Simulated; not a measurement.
# SiNH₅ (singlet): one geometry, many settings at distance N1–H4 along a hydrogen transfer = 1.116 Å

What do other methods and options give for SiNH₅ (singlet) at this geometry, and how long do they take?

Computed with an electronic-structure code, Gaussian basis. Level: the settings change from run to run.

7 further runs of the same task are left out: 1 for a mislabelled method, 3 that didn't finish, 3 set aside as unsound or not needed.

**1. The geometry**

The geometry derives from fragments relaxed apart (PBE0/def2-TZVP) and kept rigid, so it is no stationary point. A hydrogen atom is moved between rigid fragments.

7 atoms, charge 0, spin multiplicity 1.

Atoms are counted from 1 here; the program's logs count them from 0.

Bond lengths: N1–H2 1.012 Å, N1–H3 1.012 Å, N1–H4 1.116 Å, Si5–H6 1.526 Å, Si5–H7 1.526 Å. Angles: H2–N1–H3 107.1°, H2–N1–H4 107.1°, H3–N1–H4 107.1°, H6–Si5–H7 91.2°.

As a file:

```mol
H5NSi
  3D, bonds by distance, orders not assigned

  7  5  0  0  0  0  0  0  0  0999 V2000
   -2.0644    0.0253   -0.0188 N   0  0
   -2.3617    0.9931   -0.0188 H   0  0
   -2.3617   -0.3770    0.8614 H   0  0
   -0.9485    0.0253   -0.0188 H   0  0
    1.1096    0.0253   -0.0188 Si  0  0
    1.7217   -0.8490    1.0712 H   0  0
    1.7217   -0.8490   -1.1088 H   0  0
  1  2  8  0
  1  3  8  0
  1  4  8  0
  5  6  8  0
  5  7  8  0
M  END
```

**2. MP2 on RHF/cc-pVDZ**

Input file in.yaml:

```yaml
crystal:
  periodic: [false, false, false]
  atoms:
    - {symbol: N, position_ang: [-2.064450, 0.025300, -0.018825]}
    - {symbol: H, position_ang: [-2.361730, 0.993134, -0.018825]}
    - {symbol: H, position_ang: [-2.361729, -0.376999, 0.861435]}
    - {symbol: H, position_ang: [-0.948450, 0.025300, -0.018825]}
    - {symbol: Si, position_ang: [1.109550, 0.025300, -0.018825]}
    - {symbol: H, position_ang: [1.721730, -0.848984, 1.071187]}
    - {symbol: H, position_ang: [1.721730, -0.848984, -1.108837]}
basis:
  gaussian: {orbitals: cc-pVDZ}
magnetization: {spin_polarized: false}
correlation: {method: mp2, electrons: outside_noble_gas}
accuracy: high
```

Command:

```console
$ dft run in.yaml --threads 1 --pin off --events-out ev --progress --plain --max-ram 2393MiB
```

The log of the run:

```text
Functional definition: HF
  name "HF"
  cite "Fock, Z. Phys. 61, 126 (1930) doi:10.1007/BF01340294"
  parent pbe
  exchange = exact_x
  correlation = 0
1268 factors; integrals over basis functions are off by at most 3.8e-9 eV
mean field evaluation 1: about -9418.0425 eV, gradient 2.9e1 eV
mean field evaluation 2: about -9418.0461 eV, gradient 2.9e1 eV
mean field evaluation 4: about -9420.2356 eV, gradient 2.3e0 eV
mean field evaluation 8: about -9420.2814 eV, gradient 1.3e-1 eV
mean field -9420.28189950 eV, -346.1889745102 hartree, gradient 9.7e-8 eV, S^2 0.000000; 0 other end points of the search recorded, 0 dependent functions left out; unrestricted orbitals would lower it
mean field evaluation 16: about -9420.2881 eV, gradient 5.3e0 eV
6 core orbitals not correlated: weight in the atoms' cores, before any rotation towards them, 1.000 or more for the frozen orbitals, at most 0.000 for the correlated occupied ones
reference -9420.28189950 eV, -346.1889745102 hartree; 7, 7 occupied and 44, 44 virtual orbitals, 1268 factors
second order -7.74710054 eV of doubles, -0.00000000 eV of singles
Total energy: -9428.02900004 eV, -346.4736752039 hartree
```

It took 0.66 s on 1 thread of Intel Xeon 6975P-C, shared host.

**3. CCSD on RHF/6-31G***

Edit in.yaml of step 2 so:

```diff
@@ -11,5 +11,5 @@
 basis:
-  gaussian: {orbitals: cc-pVDZ}
+  gaussian: {orbitals: "6-31G*"}
 magnetization: {spin_polarized: false}
-correlation: {method: mp2, electrons: outside_noble_gas}
-accuracy: high
+correlation: {method: ccsd, electrons: all, diis_vectors: 4}
+output: {forces: true}
```

Launched as before.

The log of the run, cut to the lines that bear on the results:

```text
Functional definition: HF
  name "HF"
  cite "Fock, Z. Phys. 61, 126 (1930) doi:10.1007/BF01340294"
  parent pbe
[...]
462 factors; integrals over basis functions are off by at most 7.9e-4 eV
[...]
mean field -9419.43833489 eV, -346.1579740826 hartree, gradient 3.6e-6 eV, S^2 0.000000; 0 other end points of the search recorded, 0 dependent functions left out; unrestricted orbitals would lower it
reference -9419.43833489 eV, -346.1579740826 hartree; 13, 13 occupied and 31, 31 virtual orbitals, 462 factors
second order -7.10058882 eV of doubles, -0.00000000 eV of singles
cycle   1  -7.75377411 eV  change   -6.5e-1 eV  update   7.5e-2
[...]
cycle  15  -8.13575691 eV  change    2.0e-6 eV  update   3.1e-6
[...]
Total energy: -9427.57409180 eV, -346.4569576346 hartree
Atom 0 at    -2.064450     0.025300    -0.018825 Å, force     2.369769    -0.739010    -0.581129 eV/Å
Atom 1 at    -2.361730     0.993134    -0.018825 Å, force     0.200960     0.403129     0.065093 eV/Å
Atom 2 at    -2.361729    -0.376999     0.861435 Å, force    -0.007110    -0.102358     0.375867 eV/Å
Atom 3 at    -0.948450     0.025300    -0.018825 Å, force    -3.499357     0.429202     0.169603 eV/Å
Atom 4 at     1.109550     0.025300    -0.018825 Å, force     1.144687     0.071476    -0.065591 eV/Å
Atom 5 at     1.721730    -0.848984     1.071187 Å, force    -0.107614    -0.044854     0.116548 eV/Å
Atom 6 at     1.721730    -0.848984    -1.108837 Å, force    -0.101336    -0.017586    -0.080391 eV/Å
Dipole moment:     0.153140     0.146502     0.293838 e Å
```

Wall time 1.6 s (1 thread of Intel Xeon 6975P-C, shared host).

From the report: correlation -8.1358 eV; T1 0.009; largest double amplitude 0.09.

**4. CASSCF(12,8)/6-31G**

Edit in.yaml of step 3 so:

```diff
@@ -11,5 +11,4 @@
 basis:
-  gaussian: {orbitals: "6-31G*"}
-magnetization: {spin_polarized: false}
-correlation: {method: ccsd, electrons: all, diis_vectors: 4}
-output: {forces: true}
+  gaussian: {orbitals: 6-31G}
+correlation: {active_space: {window: {electrons: 12, orbitals: 8}, states: [{multiplicity: 1, weights: [0.5, 1]}, {multiplicity: 3, weights: [1]}], root: 1}}
+scf: {lower_state_search: light}
```

Same command.

The log of the run:

```text
Functional definition: HF
  name "HF"
  cite "Fock, Z. Phys. 61, 126 (1930) doi:10.1007/BF01340294"
  parent pbe
  exchange = exact_x
  correlation = 0
727 factors; integrals over basis functions are off by at most 9.6e-8 eV
mean field evaluation 1: about -9416.1781 eV, gradient 2.7e1 eV
mean field evaluation 2: about -9416.1765 eV, gradient 2.7e1 eV
mean field evaluation 4: about -9418.0176 eV, gradient 1.9e0 eV
mean field evaluation 8: about -9418.0485 eV, gradient 1.6e-3 eV
mean field -9418.04850280 eV, -346.1068986954 hartree, gradient 9.9e-6 eV, S^2 0.000000; 0 other end points of the search recorded, 0 dependent functions left out
reference -9418.04850280 eV, -346.1068986954 hartree; 13, 13 occupied and 19, 19 virtual orbitals, 727 factors
state -9418.72602692 eV, -346.1317972475 hartree
state -9416.27325780 eV, -346.0416596449 hartree
state -9417.89191336 eV, -346.1011441396 hartree
Total energy: -9416.27325780 eV, -346.0416596449 hartree
```

Wall time 3.2 s (1 thread of Intel Xeon 6975P-C, shared host).

From the report: 784 determinants; active occupations (of the averaged states) 2.00, 2.00, 2.00, 2.00, 1.96, 1.20, 0.81, 0.03.

**5. CCSDT(Q)/B on UHF/6-31G**

Edit in.yaml of step 4 so:

```diff
@@ -12,3 +12,5 @@
   gaussian: {orbitals: 6-31G}
-correlation: {active_space: {window: {electrons: 12, orbitals: 8}, states: [{multiplicity: 1, weights: [0.5, 1]}, {multiplicity: 3, weights: [1]}], root: 1}}
-scf: {lower_state_search: light}
+magnetization: {spin_polarized: true, initial_magnetization: 0}
+hamiltonian: {pseudopotentials: {relativity: scalar}}
+correlation: {method: ccsdt_q_b, electrons: outside_noble_gas}
+scf: {omitted_lower_state_checks: [cluster_reference]}
```

The command is unchanged.

The log of the run, cut to the lines that bear on the results:

```text
Functional definition: HF
  name "HF"
  cite "Fock, Z. Phys. 61, 126 (1930) doi:10.1007/BF01340294"
  parent pbe
[...]
727 factors; integrals over basis functions are off by at most 9.6e-8 eV
[...]
mean field -9433.67731824 eV, -346.6812470691 hartree, gradient 6.0e-6 eV, S^2 0.294863; 3 other end points of the search recorded, 0 dependent functions left out
6 core orbitals not correlated: weight in the atoms' cores, before any rotation towards them, 1.000 or more for the frozen orbitals, at most 0.000 for the correlated occupied ones
reference -9433.67731824 eV, -346.6812470691 hartree; 7, 7 occupied and 19, 19 virtual orbitals, 727 factors
second order -4.47488216 eV of doubles, -0.00000000 eV of singles
cycle   1  -4.98159712 eV  change   -5.1e-1 eV  update   7.4e-2
[...]
cycle  27  -5.51960275 eV  change   -8.8e-7 eV  update   5.9e-7
perturbative correction -0.01206576 eV, -0.0004434085 hartree
Total energy: -9439.20898675 eV, -346.8845321374 hartree
Relativity: scalar
Checks for a lower state left out: cluster_reference
```

It took 9.5 s on 1 thread of Intel Xeon 6975P-C, shared host.

From the report: ⟨S²⟩ of the determinant 0.295 (pure singlet: 0.00); correlation -5.5317 eV; T1 0.067; largest double amplitude 0.13.

**6. The runs in one table**

| level | correlated | functions | energy (eV) | time |
| --- | --- | --- | --- | --- |
| MP2 on RHF/cc-pVDZ | outside noble gas | 57 | -9428.0290 | 0.66 s |
| CCSD on RHF/6-31G* | all | 44 | -9427.5741 | 1.6 s |
| CASSCF(12,8)/6-31G (excited root 1 of an average) |  | 32 | -9416.2733 | 3.2 s |
| CCSDT(Q)/B on UHF/6-31G (relativity set) | outside noble gas | 32 | -9439.2090 | 9.5 s |

**7. Summary of results**

```
quantity                                            value
    runs                                                4
quickest                       MP2 on RHF/cc-pVDZ, 0.66 s
 slowest  CCSDT(Q)/B on UHF/6-31G (relativity set), 9.5 s
```

In words: Total energies in different bases, with other cores or another treatment of relativity can't be set against each other. CCSDT(Q)/B on UHF/6-31G (relativity set) took 14 times as long as MP2 on RHF/cc-pVDZ; the jobs differ in more than the method.
